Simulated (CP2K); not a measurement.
# C2H3F3 (1,1,1-trifluoroethane) at revPBE-D3(BJ)/TZV2P-MOLOPT-PBE-GTH (core potential)

What is the energy change on altering one bond length of C2H3F3 (1,1,1-trifluoroethane) at revPBE-D3(BJ)/TZV2P-MOLOPT-PBE-GTH (core potential)? 

The results are computed with CP2K 2026.2.

**The experiment to reproduce.**

NIST CCCBDB quotes, for the gas: dipole moment 2.32 D.

The runs below are set against these values where they give the same quantity.

**1. The molecule**

C2H3F3 has 8 atoms, charge 0, and is taken as a singlet. As SMILES, `CC(F)(F)F`. The coordinates come from a PBE0-D4/def2-TZVP relaxation.

Bond lengths: C1–C2 1.497 Å, C2–F3 1.341 Å, C2–F4 1.341 Å, C2–F5 1.341 Å, C1–H6 1.089 Å, C1–H7 1.089 Å, C1–H8 1.089 Å. Some angles: C1–C2–F3 111.8°, C1–C2–F4 111.8°, C1–C2–F5 111.8°, F3–C2–F4 107.1°, F3–C2–F5 107.1°, F4–C2–F5 107.1°, C2–C1–H6 109.3°, C2–C1–H7 109.3°, C2–C1–H8 109.3°, H6–C1–H7 109.7°.

**2. The energy at revPBE-D3(BJ)/TZV2P-MOLOPT-PBE-GTH (core potential)**

molecule.xyz reads:

```xyz
8

C     -0.615400    -0.141500     0.471500
C      0.557600     0.109900    -0.423700
F      1.692800    -0.382000     0.093900
F      0.395200    -0.458200    -1.627700
F      0.754200     1.420300    -0.629900
H     -0.441600     0.335800     1.434900
H     -0.738000    -1.214600     0.611200
H     -1.512600     0.273100     0.014000
```

job.inp reads:

```
&FORCE_EVAL
    METHOD QUICKSTEP
    &DFT
        BASIS_SET_FILE_NAME BASIS_MOLOPT_UZH
        POTENTIAL_FILE_NAME POTENTIAL_UZH
        CHARGE 0
        MULTIPLICITY 1
        &QS
            METHOD GPW
            EPS_DEFAULT 1.0E-10
        &END QS
        &MGRID
            CUTOFF 400
            REL_CUTOFF 50
            NGRIDS 4
        &END MGRID
        &POISSON
            PERIODIC NONE
            POISSON_SOLVER MULTIPOLE
        &END POISSON
        &SCF
            SCF_GUESS ATOMIC
            EPS_SCF 1.0E-06
            MAX_SCF 100
            ADDED_MOS 10
            &DIAGONALIZATION
                ALGORITHM STANDARD
            &END DIAGONALIZATION
            &MIXING
                METHOD DIRECT_P_MIXING
                ALPHA 0.4
            &END MIXING
        &END SCF
        &XC
            &XC_FUNCTIONAL
                &PBE
                    PARAMETRIZATION REVPBE
                &END PBE
            &END XC_FUNCTIONAL
            &VDW_POTENTIAL
                POTENTIAL_TYPE PAIR_POTENTIAL
                &PAIR_POTENTIAL
                    TYPE DFTD3(BJ)
                    PARAMETER_FILE_NAME dftd3.dat
                    REFERENCE_FUNCTIONAL revPBE
                    R_CUTOFF 15
                &END PAIR_POTENTIAL
            &END VDW_POTENTIAL
        &END XC
        &PRINT
            &MOMENTS
                PERIODIC F
                REFERENCE COM
                MAX_MOMENT 1
            &END MOMENTS
            &MO ON
                ENERGIES T
                OCCUPATION_NUMBERS T
                NDIGITS 6
                &EACH
                    QS_SCF 0
                &END EACH
                ADD_LAST NUMERIC
            &END MO
            &HIRSHFELD OFF
            &END HIRSHFELD
        &END PRINT
    &END DFT
    &SUBSYS
        &CELL
            ABC [angstrom] 10.2 9.6 10.1
            PERIODIC NONE
        &END CELL
        &TOPOLOGY
            COORD_FILE_NAME molecule.xyz
            COORD_FILE_FORMAT XYZ
            &CENTER_COORDINATES
            &END CENTER_COORDINATES
        &END TOPOLOGY
        &KIND C
            BASIS_SET TZV2P-MOLOPT-PBE-GTH-q4
            POTENTIAL GTH-PBE-q4
        &END KIND
        &KIND F
            BASIS_SET TZV2P-MOLOPT-PBE-GTH-q7
            POTENTIAL GTH-PBE-q7
        &END KIND
        &KIND H
            BASIS_SET TZV2P-MOLOPT-PBE-GTH-q1
            POTENTIAL GTH-PBE-q1
        &END KIND
    &END SUBSYS
&END FORCE_EVAL

&GLOBAL
    PROJECT_NAME job
    RUN_TYPE ENERGY
    PRINT_LEVEL MEDIUM
&END GLOBAL
```

Started as:

```
OMP_NUM_THREADS=1 cp2k.psmp -i job.inp -o job.out
```

The log of the run:

```text
CP2K| version string:                                       CP2K version 2026.2
[...]
 GLOBAL| Method name                                                        CP2K
[...]
 GLOBAL| Run type                                                         ENERGY
[...]
 DFT| Spin restricted Kohn-Sham (RKS) calculation                            RKS
 DFT| Multiplicity                                                             1
[...]
 DFT| Charge                                                                   0
[...]
 FUNCTIONAL| PBE:
[...]
 QS| Method:                                                                 GPW
[...]
 QS| Density cutoff [a.u.]:                                                200.0
[...]
 QS| Relative density cutoff [a.u.]:                                        25.0
[...]
                             - Atoms:                                          8
[...]
                             - Spherical basis functions:                    187
[...]
 Number of electrons:                                                         32
[...]
     1 P_Mix/Diag. 0.40E+00    0.9     0.84558318       -85.9442688750 -8.59E+01
[...]
    13 DIIS/Diag.  0.76E-06    1.0     0.00000019       -86.0079712566 -3.99E-12
  *** SCF run converged in    13 steps ***
[...]
  Overlap energy of the core charge distribution:               0.00000101659536
  Self energy of the core charge distribution:               -223.94218035302538
  Core Hamiltonian energy:                                     64.47729277388417
  Hartree energy:                                              92.16646885142063
  Exchange-correlation energy:                                -18.69890452463648
  Dispersion energy:                                           -0.01064902081244
  Total energy:                                               -86.00797125657415
[...]
                     Mulliken Population Analysis
 #  Atom  Element  Kind  Atomic population                           Net charge
       1     C        1          3.917211                              0.082789
       2     C        1          3.160137                              0.839863
       3     F        2          7.286591                             -0.286591
       4     F        2          7.286966                             -0.286966
       5     F        2          7.286783                             -0.286783
       6     H        3          1.020481                             -0.020481
       7     H        3          1.021312                             -0.021312
       8     H        3          1.020518                             -0.020518
 # Total charge                             32.000000                 -0.000000
[...]
  Dipole moment [Debye]
    X= -0.1712846E+01 Y= -0.3682665E+00 Z=  0.1307439E+01  Total=      2.1860596
 ENERGY| Total FORCE_EVAL ( QS ) energy [hartree]            -86.007971256574152
[...]
```

Wall time 15 s (1 thread of Intel Xeon 6975P-C (Granite Rapids), shared host); peak memory 0.83 GiB.

**3. The distorted shape**

gas.inp reads:

```
&FORCE_EVAL
 METHOD QUICKSTEP
 &DFT
  BASIS_SET_FILE_NAME BASIS_MOLOPT_UZH
  POTENTIAL_FILE_NAME POTENTIAL_UZH
  CHARGE 0
  MULTIPLICITY 1
  &QS
   METHOD GPW
   EPS_DEFAULT 1.0E-10
  &END QS
  &MGRID
   CUTOFF 400
   REL_CUTOFF 50
   NGRIDS 4
  &END MGRID
  &POISSON
   PERIODIC NONE
   POISSON_SOLVER MULTIPOLE
  &END POISSON
  &SCF
   SCF_GUESS ATOMIC
   EPS_SCF 1.0E-06
   MAX_SCF 100
   ADDED_MOS 5
   &DIAGONALIZATION
    ALGORITHM STANDARD
   &END DIAGONALIZATION
   &MIXING
    METHOD DIRECT_P_MIXING
    ALPHA 0.4
   &END MIXING
  &END SCF
  ! exchange and correlation
  &XC
   &XC_FUNCTIONAL
    &PBE
     PARAMETRIZATION REVPBE
    &END PBE
   &END XC_FUNCTIONAL
   &VDW_POTENTIAL
    POTENTIAL_TYPE PAIR_POTENTIAL
    &PAIR_POTENTIAL
     TYPE DFTD3(BJ)
     PARAMETER_FILE_NAME dftd3.dat
     REFERENCE_FUNCTIONAL revPBE
     R_CUTOFF 15
    &END PAIR_POTENTIAL
   &END VDW_POTENTIAL
  &END XC
  ! extra output
  &PRINT
   &MOMENTS
    PERIODIC F
    REFERENCE COM
    MAX_MOMENT 1
   &END MOMENTS
   &MO ON
    ENERGIES T
    OCCUPATION_NUMBERS T
    NDIGITS 6
    &EACH
     QS_SCF 0
    &END EACH
    ADD_LAST NUMERIC
   &END MO
   &HIRSHFELD OFF
   &END HIRSHFELD
  &END PRINT
 &END DFT
 &SUBSYS
  ! vacuum box
  &CELL
   ABC [angstrom] 10.8 9.8 10.5
   PERIODIC NONE
  &END CELL
  &COORD
   C     -1.201938    -0.267208     0.919129
   C      0.557600     0.109900    -0.423700
   F      1.692800    -0.382000     0.093900
   F      0.395200    -0.458200    -1.627700
   F      0.754200     1.420300    -0.629900
   H     -1.028138     0.210092     1.882529
   H     -1.324538    -1.340308     1.058829
   H     -2.099138     0.147392     0.461629
  &END COORD
  &TOPOLOGY
   &CENTER_COORDINATES
   &END CENTER_COORDINATES
  &END TOPOLOGY
  &KIND C
   BASIS_SET TZV2P-MOLOPT-PBE-GTH-q4
   POTENTIAL GTH-PBE-q4
  &END KIND
  &KIND F
   BASIS_SET TZV2P-MOLOPT-PBE-GTH-q7
   POTENTIAL GTH-PBE-q7
  &END KIND
  &KIND H
   BASIS_SET TZV2P-MOLOPT-PBE-GTH-q1
   POTENTIAL GTH-PBE-q1
  &END KIND
 &END SUBSYS
&END FORCE_EVAL
&GLOBAL
 PROJECT gas
 RUN_TYPE ENERGY
 PRINT_LEVEL MEDIUM
&END GLOBAL
```

Started as:

```
OMP_NUM_THREADS=1 cp2k.psmp -i gas.inp > gas.out 2>&1
```

The log of the run (excerpt; [...] marks lines left out):

```text
CP2K| version string:                                       CP2K version 2026.2
[...]
 GLOBAL| Method name                                                        CP2K
[...]
 GLOBAL| Run type                                                         ENERGY
[...]
 DFT| Spin restricted Kohn-Sham (RKS) calculation                            RKS
 DFT| Multiplicity                                                             1
[...]
 DFT| Charge                                                                   0
[...]
 FUNCTIONAL| PBE:
[...]
 QS| Method:                                                                 GPW
[...]
 QS| Density cutoff [a.u.]:                                                200.0
[...]
 QS| Relative density cutoff [a.u.]:                                        25.0
[...]
                             - Atoms:                                          8
[...]
                             - Spherical basis functions:                    187
[...]
 Number of electrons:                                                         32
[...]
     1 P_Mix/Diag. 0.40E+00    1.1     0.82855704       -85.7273346088 -8.57E+01
[...]
    15 DIIS/Diag.  0.42E-06    1.0     0.00000034       -85.9197781295 -1.26E-11
  *** SCF run converged in    15 steps ***
[...]
  Overlap energy of the core charge distribution:               0.00000099698869
  Self energy of the core charge distribution:               -223.94218035302538
  Core Hamiltonian energy:                                     63.93329473516889
  Hartree energy:                                              92.60879133372229
  Exchange-correlation energy:                                -18.50986020980764
  Dispersion energy:                                           -0.00982463256868
  Total energy:                                               -85.91977812952183
[...]
                     Mulliken Population Analysis
 #  Atom  Element  Kind  Atomic population                           Net charge
       1     C        1          4.062590                             -0.062590
       2     C        1          3.313084                              0.686916
       3     F        2          7.236097                             -0.236097
[...]
  Dipole moment [Debye]
    X= -0.1510804E+01 Y= -0.3245594E+00 Z=  0.1153515E+01  Total=      1.9283316
 ENERGY| Total FORCE_EVAL ( QS ) energy [hartree]            -85.919778129521831
[...]
```

Wall time 18 s (1 thread of Intel Xeon 6975P-C (Granite Rapids), shared host); peak memory 0.9 GiB.

**4. Results**

Level: revPBE-D3(BJ)/TZV2P-MOLOPT-PBE-GTH (core potential).

```
                                                         quantity          value
                                        first shape: total energy   -86.00797 Eh
                                       first shape: dipole moment         2.19 D
                                         first shape: HOMO energy       -9.06 eV
                                         first shape: LUMO energy        1.60 eV
                                       first shape: HOMO–LUMO gap       10.66 eV
                                   first shape: dispersion energy  -27.96 kJ/mol
                                    distorted shape: total energy   -85.91978 Eh
                                   distorted shape: dipole moment         1.93 D
                                     distorted shape: HOMO energy       -7.34 eV
                                     distorted shape: LUMO energy       -2.47 eV
                                   distorted shape: HOMO–LUMO gap        4.87 eV
                               distorted shape: dispersion energy  -25.79 kJ/mol
energy change with the C1–C2 bond stretched from 1.497 to 2.245 Å       2.400 eV
```

In words: With the C1–C2 bond stretched from 1.497 to 2.245 Å the energy rises by 2.40 eV (232 kJ/mol). The first shape isn't relaxed at this level, so the change isn't measured from a minimum. Experiment gives 2.32 D for the dipole moment (NIST CCCBDB), so the computed value is 0.13 D (6 %) too low.
